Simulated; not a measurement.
# BNH4 (singlet): inputs that go wrong at a displaced geometry (v1)

4 inputs are run for BNH4 (singlet) as typed; the log has to tell whether the result can be used and what must change.

Computed with an electronic-structure code, Gaussian basis. Level: the settings change from run to run.

10 further runs of the same task are left out: 1 for a known fault of the program, 2 that didn't finish, 7 set aside as unsound or not needed.

## Step 1: The geometry

The geometry is a PBE0/def2-TZVP stationary point (not a proven minimum) with its atoms shifted at random (size 0.040 Å).

6 atoms, charge 0, spin multiplicity 1.

Atoms are counted from 1 here; the program's logs count them from 0.

Bond lengths: B1–N2 1.396 Å, B1–H3 1.212 Å, B1–H4 1.204 Å, N2–H5 1.057 Å, N2–H6 1.022 Å. Angles: N2–B1–H3 116.4°, N2–B1–H4 116.9°, H3–B1–H4 126.7°, B1–N2–H5 125.0°, B1–N2–H6 125.1°, H5–N2–H6 109.4°.

## Step 2: Try 1

The input, in.yaml:

```yaml
crystal:
  periodic: [false, false, false]
  atoms:
    - {symbol: B, position_ang: [0.005326, 0.007713, 0.779259]}
    - {symbol: N, position_ang: [0.004493, -0.008430, -0.616864]}
    - {symbol: H, position_ang: [0.052457, 1.097784, 1.305908]}
    - {symbol: H, position_ang: [-0.050320, -1.058838, 1.335710]}
    - {symbol: H, position_ang: [-0.092704, 0.845596, -1.232423]}
    - {symbol: H, position_ang: [-0.028994, -0.850124, -1.195239]}
basis:
  gaussian: {orbitals: 6-31G}
magnetization: {spin_polarized: false}
hamiltonian: {pseudopotentials: {relativity: scalar}}
correlation: {method: fic_mrcisd_q, electrons: all}
scf: {lower_state_search: off}
output: {forces: true}
```

On the command line:

```bash
> dft run in.yaml --threads 1 --pin off --events-out ev --progress --plain --max-ram 2176MiB
```

The log of the run:

```text
Error: this correlation method needs an active space: name one as the reference
```

Run time: 0.03 s. Hardware: 1 thread of Arm Neoverse V1, shared host.

What is wrong: The run was refused. This method needs an active space and has none. Cure: add an active_space block.

## Step 3: Try 2

The input, in.yaml:

```yaml
crystal:
  periodic: [false, false, false]
  atoms:
    - {symbol: B, position_ang: [0.005326, 0.007713, 0.779259]}
    - {symbol: N, position_ang: [0.004493, -0.008430, -0.616864]}
    - {symbol: H, position_ang: [0.052457, 1.097784, 1.305908]}
    - {symbol: H, position_ang: [-0.050320, -1.058838, 1.335710]}
    - {symbol: H, position_ang: [-0.092704, 0.845596, -1.232423]}
    - {symbol: H, position_ang: [-0.028994, -0.850124, -1.195239]}
basis:
  gaussian: {orbitals: 6-31G}
hamiltonian: {xc: pbe0}
correlation: {method: fic_mrcisd_q, electrons: valence, active_space: {window: {electrons: 2, orbitals: 2}}}
accuracy: high
```

The command is unchanged.

The log of the run:

```text
Error: invalid value for `correlation.active_space`: it starts from restricted Hartree–Fock orbitals; set hamiltonian.xc: hf without magnetization.spin_polarized
```

Wall time 0.03 s (1 thread of Arm Neoverse V1, shared host).

Diagnosis: The run was refused. An active space is asked on a functional's orbitals. Fix: start from Hartree-Fock.

## Step 4: Try 3

The input, in.yaml:

```yaml
crystal:
  periodic: [false, false, false]
  atoms:
    - {symbol: B, position_ang: [0.005326, 0.007713, 0.779259]}
    - {symbol: N, position_ang: [0.004493, -0.008430, -0.616864]}
    - {symbol: H, position_ang: [0.052457, 1.097784, 1.305908]}
    - {symbol: H, position_ang: [-0.050320, -1.058838, 1.335710]}
    - {symbol: H, position_ang: [-0.092704, 0.845596, -1.232423]}
    - {symbol: H, position_ang: [-0.028994, -0.850124, -1.195239]}
basis:
  gaussian: {orbitals: STO-3G}
correlation: {method: sc_nevpt2, electrons: all, active_space: {window: {electrons: 6, orbitals: 2}}}
```

Launched as before.

The log of the run:

```text
Functional definition: HF
  name "HF"
  cite "Fock, Z. Phys. 61, 126 (1930) doi:10.1007/BF01340294"
  parent pbe
  exchange = exact_x
  correlation = 0
186 factors; integrals over basis functions are off by at most 6.4e-5 eV
mean field evaluation 1: about -2188.7362 eV, gradient 1.3e1 eV
mean field evaluation 2: about -2188.7781 eV, gradient 1.3e1 eV
mean field evaluation 4: about -2189.4015 eV, gradient 1.2e0 eV
mean field evaluation 8: about -2189.4062 eV, gradient 8.3e-7 eV
mean field -2189.40621724 eV, -80.4591944507 hartree, gradient 1.5e-6 eV, S^2 0.000000; 0 other end points of the search recorded, 0 dependent functions left out
reference -2189.40621724 eV, -80.4591944507 hartree; 8, 8 occupied and 6, 6 virtual orbitals, 186 factors
Error: 6 electrons in 2 orbitals form no window around the highest filled level of the reference
```

Run time: 0.06 s. Hardware: 1 thread of Arm Neoverse V1, shared host.

**Diagnosis.** The run stopped with an error. The active window can't be built from these electrons and orbitals. Cure: choose counts that fit the spin, the electrons and the basis.

## Step 5: Try 4

The input, in.yaml:

```yaml
crystal:
  periodic: [false, false, false]
  atoms:
    - {symbol: B, position_ang: [0.005326, 0.007713, 0.779259]}
    - {symbol: N, position_ang: [0.004493, -0.008430, -0.616864]}
    - {symbol: H, position_ang: [0.052457, 1.097784, 1.305908]}
    - {symbol: H, position_ang: [-0.050320, -1.058838, 1.335710]}
    - {symbol: H, position_ang: [-0.092704, 0.845596, -1.232423]}
    - {symbol: H, position_ang: [-0.028994, -0.850124, -1.195239]}
basis:
  gaussian: {orbitals: STO-3G, point_charges: [{charge: 0.50, position_ang: [3.492, 0.948, 0.156]}]}
correlation: {method: sc_nevpt2, electrons: valence, active_space: {window: {electrons: 40, orbitals: 30}}}
```

Launched as before.

The log of the run:

```text
Functional definition: HF
  name "HF"
  cite "Fock, Z. Phys. 61, 126 (1930) doi:10.1007/BF01340294"
  parent pbe
  exchange = exact_x
  correlation = 0
186 factors; integrals over basis functions are off by at most 6.4e-5 eV
mean field evaluation 1: about -2188.7760 eV, gradient 1.3e1 eV
mean field evaluation 2: about -2188.8178 eV, gradient 1.3e1 eV
mean field evaluation 4: about -2189.4403 eV, gradient 1.2e0 eV
mean field evaluation 8: about -2189.4450 eV, gradient 8.0e-7 eV
mean field -2189.44496814 eV, -80.4606185200 hartree, gradient 1.5e-6 eV, S^2 0.000000; 0 other end points of the search recorded, 0 dependent functions left out
reference -2189.44496814 eV, -80.4606185200 hartree; 8, 8 occupied and 6, 6 virtual orbitals, 186 factors
Error: 40 electrons in 30 orbitals form no window around the highest filled level of the reference
```

It took 0.06 s on 1 thread of Arm Neoverse V1, shared host.

Diagnosis: The run stopped with an error. The active window can't be built from these electrons and orbitals. Cure: choose counts that fit the spin, the electrons and the basis.

## Step 6: Summary

```
try                 level                ended                                                               cause    time
  1  'fic_mrcisd_q'/6-31G              refused                      this method needs an active space and has none  0.03 s
  2   MRCISD+Q(2,2)/6-31G              refused                 an active space is asked on a functional's orbitals  0.03 s
  3    NEVPT2(6,2)/STO-3G  stopped by an error  the active window can't be built from these electrons and orbitals  0.06 s
  4  NEVPT2(40,30)/STO-3G  stopped by an error  the active window can't be built from these electrons and orbitals  0.06 s
```

2 refused, 2 stopped by an error.
